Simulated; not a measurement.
**SiH (doublet): inputs that go wrong**

3 inputs are run for SiH (doublet) as typed; the log has to tell whether the result can be used and what must change.

The runs use an electronic-structure code, Gaussian basis; the settings change from run to run.

8 further runs of the same task are left out: 3 that didn't finish, 5 set aside as unsound or not needed.

## 1. The geometry

The geometry is a PBE0/def2-TZVPD stationary point (not a proven minimum) of the parent state, kept for this charge and spin.

2 atoms, charge 0, spin multiplicity 2.

Atoms are counted from 1 here; the program's logs count them from 0.

Bond lengths: Si1–H2 1.558 Å.

## 2. Input 1

in.yaml reads:

```yaml
crystal:
  periodic: [false, false, false]
  atoms:
    - {symbol: Si, position_ang: [0.000000, 0.000000, 0.000000]}
    - {symbol: H, position_ang: [0.000000, 0.000000, 1.557600]}
basis:
  gaussian: {orbitals: aug-cc-pVDZ}
magnetization: {spin_polarized: false, initial_magnetization: 1}
correlation: {active_space: {window: {electrons: 40, orbitals: 30}}}
accuracy: high
```

Launch:

```sh
> dft run in.yaml --threads 1 --pin off --events-out ev --progress --plain --max-ram 2393MiB
```

Output:

```text
Functional definition: HF
  name "HF"
  cite "Fock, Z. Phys. 61, 126 (1930) doi:10.1007/BF01340294"
  parent pbe
  exchange = exact_x
  correlation = 0
609 factors; integrals over basis functions are off by at most 3.8e-9 eV
mean field evaluation 1: about -7875.3176 eV, gradient 6.0e0 eV
mean field evaluation 2: about -7875.3185 eV, gradient 6.0e0 eV
mean field evaluation 4: about -7875.6719 eV, gradient 4.8e-1 eV
mean field evaluation 8: about -7875.6740 eV, gradient 8.1e-5 eV
mean field evaluation 16: about -7875.6740 eV, gradient 2.5e-2 eV
mean field -7875.67404586 eV, -289.4256828618 hartree, gradient 7.7e-9 eV, S^2 0.750000; 2 other end points of the search recorded, 0 dependent functions left out
reference -7875.67404586 eV, -289.4256828618 hartree; 8, 7 occupied and 28, 29 virtual orbitals, 609 factors
Error: 40 electrons in 30 orbitals form no window around the highest filled level of the reference
```

Run time: 0.27 s. Hardware: 1 thread of Intel Xeon 6975P-C, shared host.

What is wrong: The run stopped with an error. The active window can't be built from these electrons and orbitals. Fix: choose counts that fit the spin, the electrons and the basis.

## 3. Input 2

in.yaml reads:

```yaml
crystal:
  periodic: [false, false, false]
  atoms:
    - {symbol: Si, position_ang: [0.000000, 0.000000, 0.000000]}
    - {symbol: H, position_ang: [0.000000, 0.000000, 1.557600]}
basis:
  gaussian: {orbitals: def2-mTZVP}
magnetization: {spin_polarized: false, initial_magnetization: 2}
correlation: {method: ccsdt, electrons: all}
scf: {omitted_lower_state_checks: [cluster_reference]}
```

Launched as before.

Output:

```text
Error: a molecule whose nuclei and cores have a total charge of 15 cannot have a net charge of 0 together with 2 unpaired electrons
```

Run time: 0.03 s. Hardware: 1 thread of Intel Xeon 6975P-C, shared host.

Diagnosis: The run was refused. The number of unpaired electrons doesn't fit the electron count. Fix: make charge and initial_magnetization agree.

## 4. Input 3

in.yaml reads:

```yaml
crystal:
  periodic: [false, false, false]
  atoms:
    - {symbol: Si, position_ang: [0.000000, 0.000000, 0.000000]}
    - {symbol: H, position_ang: [0.000000, 0.000000, 1.557600]}
basis:
  gaussian: {orbitals: aug-cc-pVDZ}
magnetization: {spin_polarized: false, initial_magnetization: 1}
correlation: {active_space: {ras: {orbitals: [2, 1, 28], electrons: 2, max_holes: 2, max_particles: 2}, fixed_orbitals: true}}
```

Launched as before.

Output:

```text
Functional definition: HF
  name "HF"
  cite "Fock, Z. Phys. 61, 126 (1930) doi:10.1007/BF01340294"
  parent pbe
  exchange = exact_x
  correlation = 0
363 factors; integrals over basis functions are off by at most 1.0e-3 eV
mean field evaluation 1: about -7875.3188 eV, gradient 6.0e0 eV
mean field evaluation 2: about -7875.3188 eV, gradient 6.0e0 eV
mean field evaluation 4: about -7875.6717 eV, gradient 4.8e-1 eV
mean field evaluation 8: about -7875.6740 eV, gradient 6.2e-5 eV
mean field evaluation 16: about -7875.6740 eV, gradient 2.8e-5 eV
mean field -7875.67404142 eV, -289.4256826985 hartree, gradient 1.2e-6 eV, S^2 0.750000; 2 other end points of the search recorded, 0 dependent functions left out
reference -7875.67404142 eV, -289.4256826985 hartree; 8, 7 occupied and 28, 29 virtual orbitals, 363 factors
Error: 2 electrons in 31 orbitals form no window around the highest filled level of the reference
```

Wall time 0.15 s (1 thread of Intel Xeon 6975P-C, shared host).

Diagnosis: The run stopped with an error. The electron count of the restricted space is wrong. To mend it, count the correlated electrons again.

## 5. Summary

| input | level | ended | cause | time |
| --- | --- | --- | --- | --- |
| 1 | CASSCF(40,30)/aug-cc-pVDZ | stopped by an error | the active window can't be built from these electrons and orbitals | 0.27 s |
| 2 | CCSDT on ROHF/def2-mTZVP | refused | the number of unpaired electrons doesn't fit the electron count | 0.03 s |
| 3 | CISD/aug-cc-pVDZ | stopped by an error | the electron count of the restricted space is wrong | 0.15 s |

2 stopped by an error, 1 refused.
